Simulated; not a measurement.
# B₂H₂ (triplet): the correlation ladder at distance B1–B2 = 4.225 Å, 6-31G, part 2 of 2

Gaussian basis; 6-31G, core rule «outside noble gas», up to 2 orbitals frozen. The steps go on from the part before.

## 11. CASSCF and NEVPT2, 4 electrons in 4 orbitals

in.yaml reads:

```yaml
crystal:
  periodic: [false, false, false]
  atoms:
    - {symbol: B, position_ang: [0.000000, 0.000000, 1.883019]}
    - {symbol: B, position_ang: [0.000000, 0.000000, -2.341981]}
    - {symbol: H, position_ang: [0.000000, 1.047868, 2.461381]}
    - {symbol: H, position_ang: [0.000000, -1.047868, 2.461381]}
basis:
  gaussian: {orbitals: 6-31G}
magnetization: {spin_polarized: false, initial_magnetization: 2}
correlation: {method: sc_nevpt2, electrons: outside_noble_gas, active_space: {window: {electrons: 4, orbitals: 4}}}
```

Started as:

```bash
$ dft run in.yaml --threads 1 --pin off --events-out ev --progress --plain --max-ram 2393MiB
```

Output, cut to the lines that bear on the results:

```text
Functional definition: HF
  name "HF"
  cite "Fock, Z. Phys. 61, 126 (1930) doi:10.1007/BF01340294"
  parent pbe
[...]
316 factors; integrals over basis functions are off by at most 2.7e-4 eV
[...]
mean field -1367.59579814 eV, -50.2582185920 hartree, gradient 2.1e-6 eV, S^2 2.000000; 14 other end points of the search recorded, 0 dependent functions left out
reference -1367.59579814 eV, -50.2582185920 hartree; 7, 5 occupied and 15, 17 virtual orbitals, 316 factors
state -1368.09830777 eV, -50.2766854803 hartree
state -1368.09830777 eV, -50.2766854803 hartree; corrected -1369.44616708 eV, -50.3262183963 hartree
Total energy: -1369.44616708 eV, -50.3262183963 hartree
```

Wall time 0.93 s (1 thread of Arm Neoverse V1, shared host).

From the report: 8 determinants; active occupations 1.93, 1.00, 1.00, 0.07.

## 12. CASSCF and MRCISD+Q, 8 electrons in 10 orbitals

in.yaml, as its differences from that of step 11:

```diff
@@ -10,2 +10,2 @@
 magnetization: {spin_polarized: false, initial_magnetization: 2}
-correlation: {method: sc_nevpt2, electrons: outside_noble_gas, active_space: {window: {electrons: 4, orbitals: 4}}}
+correlation: {method: fic_mrcisd_q, electrons: outside_noble_gas, active_space: {window: {electrons: 8, orbitals: 10}, shells: [{species: B, l: s, shell: 2}, {species: B, l: p, shell: 2}, {species: H, l: s, shell: 1}]}}
```

Launched as before.

Output, cut to the lines that bear on the results:

```text
Functional definition: HF
  name "HF"
  cite "Fock, Z. Phys. 61, 126 (1930) doi:10.1007/BF01340294"
  parent pbe
[...]
492 factors; integrals over basis functions are off by at most 1.0e-7 eV
[...]
mean field -1367.59581023 eV, -50.2582190361 hartree, gradient 3.8e-7 eV, S^2 2.000000; 14 other end points of the search recorded, 0 dependent functions left out
reference -1367.59581023 eV, -50.2582190361 hartree; 7, 5 occupied and 15, 17 virtual orbitals, 492 factors
state -1369.51496507 eV, -50.3287466759 hartree
contracted CI cycle   1: correlation 0.00000000 eV, 0.0000000000 hartree, residual 5.65e0 eV
contracted CI cycle   2: correlation -0.67163706 eV, -0.0246822068 hartree, residual 1.43e0 eV
contracted CI cycle   3: correlation -0.70920160 eV, -0.0260626780 hartree, residual 2.49e-1 eV
contracted CI cycle   4: correlation -0.71044955 eV, -0.0261085394 hartree, residual 5.93e-2 eV
contracted CI cycle   5: correlation -0.71050734 eV, -0.0261106630 hartree, residual 1.27e-2 eV
contracted CI cycle   6: correlation -0.71051030 eV, -0.0261107719 hartree, residual 2.95e-3 eV
contracted CI cycle   7: correlation -0.71051044 eV, -0.0261107769 hartree, residual 6.58e-4 eV
state -1369.51496507 eV, -50.3287466759 hartree; corrected -1370.23745917 eV, -50.3552978441 hartree
Total energy: -1370.23745917 eV, -50.3552978441 hartree
Checks for a lower state left out: starts, orbital_swaps
```

It took 6.5 s on 1 thread of Arm Neoverse V1, shared host; peak memory 0.51 GiB.

From the report: 11,000 determinants; active occupations 1.98, 1.98, 1.89, 1.00, 1.00, 0.06, 0.05, 0.02, 0.02, 0.01.

## 13. CASSCF and NEVPT2, 8 electrons in 10 orbitals

in.yaml reads:

```yaml
crystal:
  periodic: [false, false, false]
  atoms:
    - {symbol: B, position_ang: [0.000000, 0.000000, 1.883019]}
    - {symbol: B, position_ang: [0.000000, 0.000000, -2.341981]}
    - {symbol: H, position_ang: [0.000000, 1.047868, 2.461381]}
    - {symbol: H, position_ang: [0.000000, -1.047868, 2.461381]}
basis:
  gaussian: {orbitals: 6-31G}
magnetization: {spin_polarized: false, initial_magnetization: 2}
correlation: {method: sc_nevpt2, electrons: outside_noble_gas, active_space: {window: {electrons: 8, orbitals: 10}, shells: [{species: B, l: s, shell: 2}, {species: B, l: p, shell: 2}, {species: H, l: s, shell: 1}]}}
```

The command is unchanged.

Output, cut to the lines that bear on the results:

```text
Functional definition: HF
  name "HF"
  cite "Fock, Z. Phys. 61, 126 (1930) doi:10.1007/BF01340294"
  parent pbe
[...]
492 factors; integrals over basis functions are off by at most 1.0e-7 eV
[...]
mean field -1367.59581023 eV, -50.2582190361 hartree, gradient 3.8e-7 eV, S^2 2.000000; 14 other end points of the search recorded, 0 dependent functions left out
reference -1367.59581023 eV, -50.2582190361 hartree; 7, 5 occupied and 15, 17 virtual orbitals, 492 factors
state -1369.51496507 eV, -50.3287466759 hartree
state -1369.51496507 eV, -50.3287466759 hartree; corrected -1369.98348839 eV, -50.3459645901 hartree
Total energy: -1369.98348839 eV, -50.3459645901 hartree
Checks for a lower state left out: starts, orbital_swaps
```

Wall time 4.3 s (1 thread of Arm Neoverse V1, shared host).

From the report: 11,000 determinants; active occupations 1.98, 1.98, 1.89, 1.00, 1.00, 0.06, 0.05, 0.02, 0.02, 0.01.

## 14. Full CI

in.yaml, as its differences from that of step 13:

```diff
@@ -10,2 +10,2 @@
 magnetization: {spin_polarized: false, initial_magnetization: 2}
-correlation: {method: sc_nevpt2, electrons: outside_noble_gas, active_space: {window: {electrons: 8, orbitals: 10}, shells: [{species: B, l: s, shell: 2}, {species: B, l: p, shell: 2}, {species: H, l: s, shell: 1}]}}
+correlation: {method: fci, electrons: outside_noble_gas}
```

The command is unchanged.

Output, cut to the lines that bear on the results:

```text
Functional definition: HF
  name "HF"
  cite "Fock, Z. Phys. 61, 126 (1930) doi:10.1007/BF01340294"
  parent pbe
[...]
492 factors; integrals over basis functions are off by at most 1.0e-7 eV
[...]
mean field -1367.59581023 eV, -50.2582190361 hartree, gradient 3.8e-7 eV, S^2 2.000000; 14 other end points of the search recorded, 0 dependent functions left out
[...]
determinant -1367.59581023 eV, -50.2582190361 hartree, with singles and doubles -1370.19915710 eV, -50.3538902692 hartree
determinant -1367.59207782 eV, -50.2580818726 hartree, with singles and doubles -1370.19565255 eV, -50.3537614792 hartree
determinant -1367.54209782 eV, -50.2562451416 hartree, with singles and doubles -1370.14284966 eV, -50.3518210089 hartree
determinant -1365.98599937 eV, -50.1990595783 hartree, with singles and doubles -1368.84221273 eV, -50.3040234833 hartree
determinant -1367.59581023 eV, -50.2582190361 hartree, with singles and doubles -1370.19972614 eV, -50.3539111809 hartree
determinant -1367.59207782 eV, -50.2580818726 hartree, with singles and doubles -1370.19615983 eV, -50.3537801214 hartree
determinant -1367.54209782 eV, -50.2562451416 hartree, with singles and doubles -1370.14345178 eV, -50.3518431362 hartree
2 core orbitals not correlated: weight in the atoms' cores, before any rotation towards them, 1.000 or more for the frozen orbitals, at most 0.000 for the correlated occupied ones
reference -1367.59581023 eV, -50.2582190361 hartree; 5, 3 occupied and 15, 17 virtual orbitals, 492 factors
state -1370.23795773 eV, -50.3553161661 hartree
Total energy: -1370.23795773 eV, -50.3553161661 hartree
```

It took 52 s on 1 thread of Arm Neoverse V1, shared host; peak memory 0.64 GiB.

From the report: 5,855,680 determinants, symmetry B1.

## 15. Natural occupations

Natural occupations of the FCI state about the gap (report; correlated orbitals 1 to 10): 1.969, 1.968, 1.886, 0.996, 0.993, 0.053, 0.053, 0.020, 0.019, 0.013. The count of effectively unpaired electrons, Σ n²(2 − n)², is 2.08; a single determinant of this spin has 2.

## 16. The ladder

The yardstick is full CI for this spin, exact in this basis with these frozen cores. Rows without a time come out of other runs: HF, MP2 and CCSD of CCSD(T), CCSDT of CCSDT(Q), CASSCF and MRCISD of the multireference runs.

Differences are taken before rounding.

| method | energy from the lowest ROHF (meV) | from FCI (meV) | time |
| --- | --- | --- | --- |
| ROHF | 0.0 | +2642.2 |  |
| UHF | -16.6 | +2625.6 |  |
| RMP2 | -1695.7 | +946.5 |  |
| UMP2 | -1700.3 | +941.8 |  |
| CISD | -2473.9 | +168.3 | 0.84 s |
| RCCSD | -2603.9 | +38.2 |  |
| UCCSD | -2603.8 | +38.4 |  |
| RCCSD(T) | -2629.7 | +12.4 | 1.4 s |
| UCCSD(T) | -2629.7 | +12.4 | 1.5 s |
| BCCD(T) | -2629.7 | +12.5 | 1.5 s |
| RCCSDT | -2641.8 | +0.3 |  |
| UCCSDT | -2642.0 | +0.1 |  |
| CISDTQ | -2637.7 | +4.4 | 6 s |
| RCCSDT(Q) | -2642.1 | 0.0 | 4.7 s |
| UCCSDT(Q) | -2642.3 | -0.1 | 4.3 s |
| CASSCF pair | -502.5 | +2139.6 |  |
| NEVPT2 pair | -1850.4 | +791.8 | 0.93 s |
| MRCISD pair | -2525.3 | +116.9 |  |
| MRCISD+Q pair | -2648.5 | -6.4 | 1.3 s |
| CASSCF valence | -1919.2 | +723.0 |  |
| NEVPT2 valence | -2387.7 | +254.5 | 4.3 s |
| MRCISD valence | -2629.7 | +12.5 |  |
| MRCISD+Q valence | -2641.7 | +0.5 | 6.5 s |
| FCI | -2642.2 | 0 | 52 s |

Among the levels timed on like hardware and quicker than the yardstick, those that no quicker one beats, quickest first: CISD (0.84 s, +168.3 meV); MRCISD+Q pair (1.3 s, -6.4 meV); UCCSDT(Q) (4.3 s, -0.1 meV); RCCSDT(Q) (4.7 s, 0.0 meV).

## 17. Results

This closing draws on all 2 parts.

| quantity | value |
| --- | --- |
| FCI from the ROHF energy | -2.6422 eV |
| RMP2 from FCI | +946.5 meV |
| UMP2 from FCI | +941.8 meV |
| RCCSD from FCI | +38.2 meV |
| RCCSD(T) from FCI | +12.4 meV |
| UCCSD(T) from FCI | +12.4 meV |
| RCCSDT(Q) from FCI | 0.0 meV |
| UCCSDT(Q) from FCI | -0.1 meV |
| NEVPT2 pair from FCI | +791.8 meV |
| MRCISD+Q pair from FCI | -6.4 meV |
| NEVPT2 valence from FCI | +254.5 meV |
| levels within 1 kcal/mol (43 meV) | RCCSD, UCCSD, RCCSD(T), UCCSD(T), BCCD(T), RCCSDT, UCCSDT, CISDTQ, RCCSDT(Q), UCCSDT(Q), MRCISD+Q pair, MRCISD valence, MRCISD+Q valence |
| T1 diagnostic | 0.008 |
| effectively unpaired electrons | 2.08 |

RCCSD(T) misses by +12.4 meV, 0.5 % of the correlation energy. MRCISD+Q pair falls below full CI: the +Q correction isn't variational, and the cores differ from full CI's. One determinant dominates. Of the multireference levels listed MRCISD+Q valence comes nearest in total energy (+0.5 meV), which doesn't show that its space is the better one. These misses are within one basis, not against nature; the frozen cores of restricted and unrestricted runs differ, which can shift their rows.

Levels on UHF freeze UHF's core orbitals, full CI those of ROHF, so the U rows can settle a little off it for that reason alone.

With open shells the CI space here admits some triples and quadruples, so it is larger than plain CISD.

RCCSDT(Q) reaches 0.0 meV from the reference in 4.7 s, where FCI took 52 s; the quickest level in the cost chart, CISD, takes 0.84 s and misses by 168.3 meV.
